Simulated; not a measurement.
**NH (triplet): correlated methods under varied settings at distance N1–H2 = 0.947 Å**

What do other methods and options give for NH (triplet) at this geometry, and how long do they take?

The runs use an electronic-structure code, Gaussian basis; the settings change from run to run.

16 further runs of the same task are left out: 1 for a known fault of the program, 12 that didn't finish, 3 set aside as unsound or not needed.

## (1) What is computed

The geometry derives from a PBE0/def2-TZVP stationary point (not a proven minimum). One bond is set to the value named and the two fragments are kept rigid.

2 atoms, charge 0, spin multiplicity 3.

Atoms are counted from 1 here; the program's logs count them from 0.

Bond lengths: N1–H2 0.947 Å.

## (2) CCSD(T) on ROHF/def2-SVPD

The input, in.yaml:

```yaml
crystal:
  periodic: [false, false, false]
  atoms:
    - {symbol: N, position_ang: [0.000000, 0.000000, 0.000000]}
    - {symbol: H, position_ang: [0.000000, 0.000000, 0.947000]}
basis:
  gaussian: {orbitals: def2-SVPD}
magnetization: {spin_polarized: false, initial_magnetization: 2}
hamiltonian: {pseudopotentials: {relativity: scalar}}
correlation: {method: ccsd_t, electrons: outside_noble_gas}
output: {forces: true}
```

Run with:

```
$ dft run in.yaml --threads 1 --pin off --events-out ev --progress --plain --max-ram 2393MiB
```

What it wrote (excerpt; [...] marks lines left out):

```text
Functional definition: HF
  name "HF"
  cite "Fock, Z. Phys. 61, 126 (1930) doi:10.1007/BF01340294"
  parent pbe
[...]
273 factors; integrals over basis functions are off by at most 1.4e-3 eV
[...]
mean field -1494.80337658 eV, -54.9330108754 hartree, gradient 9.8e-7 eV, S^2 2.000000; 0 other end points of the search recorded, 0 dependent functions left out
1 core orbitals not correlated: weight in the atoms' cores, before any rotation towards them, 1.000 or more for the frozen orbitals, at most 0.000 for the correlated occupied ones
reference -1494.80337658 eV, -54.9330108754 hartree; 4, 2 occupied and 23, 25 virtual orbitals, 273 factors
second order -3.03069104 eV of doubles, -0.12271858 eV of singles
cycle   1  -3.55576194 eV  change   -4.0e-1 eV  update   3.6e-2
[...]
cycle  11  -3.67568471 eV  change   -1.2e-7 eV  update   9.4e-7
perturbative correction -0.06332769 eV, -0.0023272499 hartree
[...]
Total energy: -1498.54238899 eV, -55.0704170467 hartree
Relativity: scalar
Atom 0 at     0.000000     0.000000     0.000000 Å, force     0.000000    -0.000000    -5.174194 eV/Å
Atom 1 at     0.000000     0.000000     0.947000 Å, force    -0.000000     0.000000     5.174194 eV/Å
Dipole moment:    -0.000000     0.000000     0.328148 e Å
```

It took 1.1 s on 1 thread of Arm Neoverse N1, shared host.

From the report: correlation -3.7390 eV; T1 0.020; largest double amplitude 0.03.

## (3) MP2 on UHF/aug-cc-pVDZ

The input, in.yaml:

```yaml
crystal:
  periodic: [false, false, false]
  atoms:
    - {symbol: N, position_ang: [0.000000, 0.000000, 0.000000]}
    - {symbol: H, position_ang: [0.000000, 0.000000, 0.947000]}
basis:
  gaussian: {orbitals: aug-cc-pVDZ}
magnetization: {spin_polarized: true, initial_magnetization: 2}
correlation: {method: mp2, electrons: all}
```

Same command.

What it wrote:

```text
Functional definition: HF
  name "HF"
  cite "Fock, Z. Phys. 61, 126 (1930) doi:10.1007/BF01340294"
  parent pbe
  exchange = exact_x
  correlation = 0
313 factors; integrals over basis functions are off by at most 1.3e-3 eV
mean field evaluation 1: about -1495.3225 eV, gradient 8.1e0 eV
mean field evaluation 2: about -1495.3226 eV, gradient 8.1e0 eV
mean field evaluation 4: about -1495.6988 eV, gradient 7.0e-1 eV
mean field evaluation 8: about -1495.7030 eV, gradient 3.1e-4 eV
mean field -1495.70296711 eV, -54.9660702175 hartree, gradient 8.0e-7 eV, S^2 2.013709; 0 other end points of the search recorded, 0 dependent functions left out
reference -1495.70296711 eV, -54.9660702175 hartree; 5, 3 occupied and 27, 29 virtual orbitals, 313 factors
second order -3.01069304 eV of doubles, -0.00000000 eV of singles
Total energy: -1498.71366015 eV, -55.0767111459 hartree
```

Run time: 0.18 s. Hardware: 1 thread of Arm Neoverse N1, shared host.

From the report: ⟨S²⟩ of the determinant 2.014 (pure triplet: 2.00).

## (4) CCSDT(Q)/B on UHF/6-31++G**

Edit in.yaml of step 3 so:

```diff
@@ -6,4 +6,5 @@
 basis:
-  gaussian: {orbitals: aug-cc-pVDZ}
+  gaussian: {orbitals: "6-31++G**"}
 magnetization: {spin_polarized: true, initial_magnetization: 2}
-correlation: {method: mp2, electrons: all}
+correlation: {method: ccsdt_q_b, electrons: valence}
+scf: {lower_state_search: off}
```

Launched as before.

What it wrote (excerpt; [...] marks lines left out):

```text
Functional definition: HF
  name "HF"
  cite "Fock, Z. Phys. 61, 126 (1930) doi:10.1007/BF01340294"
  parent pbe
[...]
380 factors; integrals over basis functions are off by at most 1.3e-7 eV
[...]
mean field -1495.53097009 eV, -54.9597494435 hartree, gradient 3.8e-6 eV, S^2 2.012906; 0 other end points of the search recorded, 0 dependent functions left out
1 core orbitals not correlated: weight in the atoms' cores, before any rotation towards them, 1.000 or more for the frozen orbitals, at most 0.000 for the correlated occupied ones
reference -1495.53097009 eV, -54.9597494435 hartree; 4, 2 occupied and 20, 22 virtual orbitals, 380 factors
second order -2.87546191 eV of doubles, -0.00000000 eV of singles
cycle   1  -3.25878942 eV  change   -3.8e-1 eV  update   3.7e-2
[...]
cycle  15  -3.43667420 eV  change    3.7e-7 eV  update   2.6e-7
perturbative correction -0.00260625 eV, -0.0000957777 hartree
Total energy: -1498.97025054 eV, -55.0861406688 hartree
Checks for a lower state left out: stability, starts, cluster_reference, orbital_swaps, neighbouring_geometries, increment
```

Run time: 3.4 s. Hardware: 1 thread of Arm Neoverse N1, shared host.

From the report: ⟨S²⟩ of the determinant 2.013 (pure triplet: 2.00); correlation -3.4393 eV; T1 0.009; largest double amplitude 0.04.

## (5) MP2 on UHF/pcseg-2

The input, in.yaml:

```yaml
crystal:
  periodic: [false, false, false]
  atoms:
    - {symbol: N, position_ang: [0.000000, 0.000000, 0.000000]}
    - {symbol: H, position_ang: [0.000000, 0.000000, 0.947000]}
basis:
  gaussian: {orbitals: pcseg-2}
magnetization: {spin_polarized: true, initial_magnetization: 2}
correlation: {method: mp2, electrons: all}
```

The command is unchanged.

What it wrote:

```text
Functional definition: HF
  name "HF"
  cite "Fock, Z. Phys. 61, 126 (1930) doi:10.1007/BF01340294"
  parent pbe
  exchange = exact_x
  correlation = 0
258 factors; integrals over basis functions are off by at most 1.4e-3 eV
mean field evaluation 1: about -1495.5731 eV, gradient 8.6e0 eV
mean field evaluation 2: about -1495.5741 eV, gradient 8.6e0 eV
mean field evaluation 4: about -1495.9558 eV, gradient 7.5e-1 eV
mean field evaluation 8: about -1495.9603 eV, gradient 4.0e-4 eV
mean field -1495.96026620 eV, -54.9755257846 hartree, gradient 1.5e-6 eV, S^2 2.013775; 0 other end points of the search recorded, 0 dependent functions left out
reference -1495.96026620 eV, -54.9755257846 hartree; 5, 3 occupied and 39, 41 virtual orbitals, 258 factors
second order -3.74505825 eV of doubles, -0.00000000 eV of singles
Total energy: -1499.70532445 eV, -55.1131541368 hartree
```

Wall time 0.18 s (1 thread of Arm Neoverse N1, shared host).

From the report: ⟨S²⟩ of the determinant 2.014 (pure triplet: 2.00).

## (6) BCCD on UHF/aug-cc-pVDZ

Edit in.yaml of step 5 so:

```diff
@@ -6,4 +6,6 @@
 basis:
-  gaussian: {orbitals: pcseg-2}
+  gaussian: {orbitals: aug-cc-pVDZ}
 magnetization: {spin_polarized: true, initial_magnetization: 2}
-correlation: {method: mp2, electrons: all}
+correlation: {method: bccd, electrons: outside_noble_gas}
+accuracy: high
+scf: {lower_state_search: full}
```

Same command.

What it wrote (excerpt; [...] marks lines left out):

```text
Functional definition: HF
  name "HF"
  cite "Fock, Z. Phys. 61, 126 (1930) doi:10.1007/BF01340294"
  parent pbe
[...]
536 factors; integrals over basis functions are off by at most 2.7e-9 eV
[...]
mean field -1495.70296807 eV, -54.9660702527 hartree, gradient 1.2e-8 eV, S^2 2.013709; 4 other end points of the search recorded, 0 dependent functions left out
1 core orbitals not correlated: weight in the atoms' cores, before any rotation towards them, 1.000 or more for the frozen orbitals, at most 0.000 for the correlated occupied ones
reference -1495.70296807 eV, -54.9660702527 hartree; 4, 2 occupied and 27, 29 virtual orbitals, 536 factors
second order -2.95291065 eV of doubles, -0.00000000 eV of singles
cycle   1  -3.35743702 eV  change   -4.0e-1 eV  update   3.8e-2
[...]
cycle  21  -3.48668101 eV  change  -2.8e-10 eV  update  3.3e-10
Total energy: -1499.18964908 eV, -55.0942034165 hartree
```

Wall time 1.4 s (1 thread of Arm Neoverse N1, shared host).

From the report: ⟨S²⟩ of the determinant 2.014 (pure triplet: 2.00); correlation -3.4867 eV; largest double amplitude 0.03.

## (7) NEVPT2(2,6)/aug-cc-pVDZ

The input, in.yaml:

```yaml
crystal:
  periodic: [false, false, false]
  atoms:
    - {symbol: N, position_ang: [0.000000, 0.000000, 0.000000]}
    - {symbol: H, position_ang: [0.000000, 0.000000, 0.947000]}
basis:
  gaussian: {orbitals: aug-cc-pVDZ, fitting: {mean_field: def2-universal-jkfit}}
magnetization: {spin_polarized: false, initial_magnetization: 2}
correlation: {method: sc_nevpt2, electrons: outside_noble_gas, active_space: {window: {electrons: 2, orbitals: 6}, states: [{multiplicity: 3, weights: [0.5, 0.5, 1, 1]}]}}
output: {forces: true}
```

Same command.

What it wrote (excerpt; [...] marks lines left out):

```text
Functional definition: HF
  name "HF"
  cite "Fock, Z. Phys. 61, 126 (1930) doi:10.1007/BF01340294"
  parent pbe
[...]
95 factors; integrals over basis functions are off by at most 2.4e-1 eV
[...]
mean field -1495.51110652 eV, -54.9590194709 hartree, gradient 9.5e-6 eV, S^2 2.000000; 0 other end points of the search recorded, 0 dependent functions left out
reference -1495.51110652 eV, -54.9590194709 hartree; 5, 3 occupied and 27, 29 virtual orbitals, 95 factors
state -1494.82432325 eV, -54.9337806510 hartree
state -1486.88213318 eV, -54.6419105495 hartree
state -1486.87202265 eV, -54.6415389944 hartree
state -1484.41660690 eV, -54.5513041297 hartree
state -1494.82432325 eV, -54.9337806510 hartree; corrected -1498.64985750 eV, -55.0743664418 hartree
state -1486.88213318 eV, -54.6419105495 hartree; corrected -1489.58393537 eV, -54.7411999485 hartree
state -1486.87202265 eV, -54.6415389944 hartree; corrected -1489.53669192 eV, -54.7394637838 hartree
state -1484.41660690 eV, -54.5513041297 hartree; corrected -1487.01639642 eV, -54.6468446326 hartree
[...]
Total energy: -1490.22332826 eV, -54.7646972038 hartree
Atom 0 at     0.000000     0.000000     0.000000 Å, force    -0.000000     0.000000    -6.985789 eV/Å
Atom 1 at     0.000000     0.000000     0.947000 Å, force     0.000000    -0.000000     6.985789 eV/Å
Dipole moment:     0.000000    -0.000000    -0.155336 e Å
```

Wall time 1.4 s (1 thread of Arm Neoverse N1, shared host).

From the report: 26 determinants; active occupations (of the averaged states) 0.61, 0.56, 0.50, 0.23, 0.11, 0.00.

## (8) NEVPT4(SD)(4,7)/6-31G

The input, in.yaml:

```yaml
crystal:
  periodic: [false, false, false]
  atoms:
    - {symbol: N, position_ang: [0.000000, 0.000000, 0.000000]}
    - {symbol: H, position_ang: [0.000000, 0.000000, 0.947000]}
basis:
  gaussian: {orbitals: 6-31G}
magnetization: {spin_polarized: false, initial_magnetization: 2}
correlation: {method: fic_nevpt4_sd, electrons: all, active_space: {window: {electrons: 4, orbitals: 7}, states: [{multiplicity: 3, weights: [0.5, 1, 0.5]}, {multiplicity: 5, weights: [1]}], root: 1}}
scf: {lower_state_search: off}
```

Launched as before.

What it wrote (excerpt; [...] marks lines left out):

```text
Functional definition: HF
  name "HF"
  cite "Fock, Z. Phys. 61, 126 (1930) doi:10.1007/BF01340294"
  parent pbe
[...]
235 factors; integrals over basis functions are off by at most 2.1e-8 eV
[...]
mean field -1494.77905055 eV, -54.9321169101 hartree, gradient 3.9e-6 eV, S^2 2.000000; 0 other end points of the search recorded, 0 dependent functions left out
reference -1494.77905055 eV, -54.9321169101 hartree; 5, 3 occupied and 6, 8 virtual orbitals, 235 factors
state -1495.57055684 eV, -54.9612042297 hartree
state -1491.84429445 eV, -54.8242666127 hartree
state -1491.84429445 eV, -54.8242666127 hartree
state -1495.57055684 eV, -54.9612042297 hartree; corrected -1496.68947149 eV, -55.0023235848 hartree
state -1491.84429445 eV, -54.8242666127 hartree; corrected -1492.95640735 eV, -54.8651360078 hartree
state -1491.84429445 eV, -54.8242666127 hartree; corrected -1492.95640735 eV, -54.8651360078 hartree
state -1485.61085793 eV, -54.5951920456 hartree
state -1485.61085793 eV, -54.5951920456 hartree; corrected -1486.65706862 eV, -54.6336395793 hartree
an earlier search ended where averaged states of different weights were degenerate, so these states were given the mean of their weights and the orbitals were optimised with it
Total energy: -1492.95640735 eV, -54.8651360078 hartree
Checks for a lower state left out: stability, starts, cluster_reference, orbital_swaps, neighbouring_geometries, increment
```

Run time: 1.7 s. Hardware: 1 thread of Arm Neoverse N1, shared host.

From the report: 112 determinants; active occupations (of the averaged states) 1.24, 1.24, 1.16, 0.33, 0.01, 0.01, 0.01.

## (9) BCCD on UHF/pcseg-2

The input, in.yaml:

```yaml
crystal:
  periodic: [false, false, false]
  atoms:
    - {symbol: N, position_ang: [0.000000, 0.000000, 0.000000]}
    - {symbol: H, position_ang: [0.000000, 0.000000, 0.947000]}
basis:
  gaussian: {orbitals: pcseg-2}
magnetization: {spin_polarized: true, initial_magnetization: 2}
correlation: {method: bccd, electrons: outside_noble_gas}
scf: {omitted_lower_state_checks: [cluster_reference]}
output: {forces: true}
```

Launched as before.

What it wrote (excerpt; [...] marks lines left out):

```text
Functional definition: HF
  name "HF"
  cite "Fock, Z. Phys. 61, 126 (1930) doi:10.1007/BF01340294"
  parent pbe
[...]
258 factors; integrals over basis functions are off by at most 1.4e-3 eV
[...]
mean field -1495.96026620 eV, -54.9755257846 hartree, gradient 1.5e-6 eV, S^2 2.013775; 0 other end points of the search recorded, 0 dependent functions left out
1 core orbitals not correlated: weight in the atoms' cores, before any rotation towards them, 1.000 or more for the frozen orbitals, at most 0.000 for the correlated occupied ones
reference -1495.96026620 eV, -54.9755257846 hartree; 4, 2 occupied and 39, 41 virtual orbitals, 258 factors
second order -3.60661674 eV of doubles, -0.00000000 eV of singles
cycle   1  -3.98805751 eV  change   -3.8e-1 eV  update   3.4e-2
[...]
cycle  11  -4.10408893 eV  change    2.7e-7 eV  update   7.8e-7
[...]
Total energy: -1500.06435513 eV, -55.1263482710 hartree
Atom 0 at     0.000000     0.000000     0.000000 Å, force     0.000000    -0.000000    -4.509178 eV/Å
Atom 1 at     0.000000     0.000000     0.947000 Å, force    -0.000000     0.000000     4.509178 eV/Å
Dipole moment:     0.000000     0.000000     0.347428 e Å
Checks for a lower state left out: cluster_reference
```

Run time: 2.5 s. Hardware: 1 thread of Arm Neoverse N1, shared host.

From the report: ⟨S²⟩ of the determinant 2.014 (pure triplet: 2.00); correlation -4.1041 eV; largest double amplitude 0.03.

## (10) MRCISD+Q(relaxed)(6,7)/def2-mTZVP

The input, in.yaml:

```yaml
crystal:
  periodic: [false, false, false]
  atoms:
    - {symbol: N, position_ang: [0.000000, 0.000000, 0.000000]}
    - {symbol: H, position_ang: [0.000000, 0.000000, 0.947000]}
basis:
  gaussian: {orbitals: def2-mTZVP}
magnetization: {spin_polarized: false, initial_magnetization: 2}
hamiltonian: {pseudopotentials: {relativity: scalar}}
correlation: {method: fic_mrcisd_q_relaxed, electrons: valence, active_space: {window: {electrons: 6, orbitals: 7}}}
accuracy: high
scf: {lower_state_search: off}
```

Same command.

What it wrote (excerpt; [...] marks lines left out):

```text
Functional definition: HF
  name "HF"
  cite "Fock, Z. Phys. 61, 126 (1930) doi:10.1007/BF01340294"
  parent pbe
[...]
319 factors; integrals over basis functions are off by at most 8.5e-9 eV
[...]
mean field -1496.46108683 eV, -54.9939306033 hartree, gradient 1.4e-8 eV, S^2 2.000000; 0 other end points of the search recorded, 0 dependent functions left out
reference -1496.46108683 eV, -54.9939306033 hartree; 5, 3 occupied and 17, 19 virtual orbitals, 319 factors
state -1497.86118562 eV, -55.0453832847 hartree
contracted CI cycle   1: correlation -0.00000000 eV, -0.0000000000 hartree, residual 1.49e1 eV
contracted CI cycle   2: correlation -2.09269142 eV, -0.0769049913 hartree, residual 2.90e0 eV
contracted CI cycle   3: correlation -2.16256951 eV, -0.0794729637 hartree, residual 9.63e-1 eV
contracted CI cycle   4: correlation -2.17151402 eV, -0.0798016683 hartree, residual 3.61e-1 eV
[...]
contracted CI cycle   8: correlation -2.17316756 eV, -0.0798624346 hartree, residual 1.00e-2 eV
contracted CI cycle   9: correlation -2.17316854 eV, -0.0798624708 hartree, residual 3.53e-3 eV
contracted CI cycle  10: correlation -2.17316867 eV, -0.0798624754 hartree, residual 1.22e-3 eV
contracted CI cycle  11: correlation -2.17316868 eV, -0.0798624761 hartree, residual 4.93e-4 eV
contracted CI cycle  12: correlation -2.17316869 eV, -0.0798624762 hartree, residual 1.82e-4 eV
contracted CI cycle  13: correlation -2.17316869 eV, -0.0798624762 hartree, residual 6.49e-5 eV
contracted CI cycle  14: correlation -2.17316869 eV, -0.0798624762 hartree, residual 2.42e-5 eV
contracted CI cycle  15: correlation -2.17316869 eV, -0.0798624762 hartree, residual 9.23e-6 eV
state -1497.86118562 eV, -55.0453832847 hartree; corrected -1500.08954716 eV, -55.1272740609 hartree
Total energy: -1500.08954716 eV, -55.1272740609 hartree
Relativity: scalar
Checks for a lower state left out: stability, starts, cluster_reference, orbital_swaps, neighbouring_geometries, increment
```

Run time: 1.9 s. Hardware: 1 thread of Arm Neoverse N1, shared host.

From the report: 296 determinants; active occupations 1.99, 1.98, 1.00, 1.00, 0.02, 0.01, 0.01.

## (11) All runs side by side

Where basis and cores are those of an earlier FCI/aug-cc-pVDZ run (-1499.2669 eV), and the state is the same kind, the miss against it is given.

```tsv
level	correlated	functions	energy (eV)	from FCI (meV)	time
CCSD(T) on ROHF/def2-SVPD (relativity set)	outside noble gas	28	-1498.5424		1.1 s
MP2 on UHF/aug-cc-pVDZ	all	32	-1498.7137		0.18 s
CCSDT(Q)/B on UHF/6-31++G**	valence	25	-1498.9703		3.4 s
MP2 on UHF/pcseg-2	all	44	-1499.7053		0.18 s
BCCD on UHF/aug-cc-pVDZ	outside noble gas	32	-1499.1896	77.3	1.4 s
NEVPT2(2,6)/aug-cc-pVDZ (mean of several states)	outside noble gas	32	-1490.2233		1.4 s
NEVPT4(SD)(4,7)/6-31G (excited root 1 of an average)	all	11	-1492.9564		1.7 s
BCCD on UHF/pcseg-2	outside noble gas	44	-1500.0644		2.5 s
MRCISD+Q(relaxed)(6,7)/def2-mTZVP (relativity set)	valence	22	-1500.0895		1.9 s
```

## (12) Outcome

| quantity | value |
| --- | --- |
| runs | 9 |
| quickest | MP2 on UHF/aug-cc-pVDZ, 0.18 s |
| slowest | CCSDT(Q)/B on UHF/6-31++G**, 3.4 s |

**Reading.** Total energies in different bases, with other cores or another treatment of relativity can't be set against each other. CCSDT(Q)/B on UHF/6-31++G** took 19 times as long as MP2 on UHF/aug-cc-pVDZ; the jobs differ in more than the method.
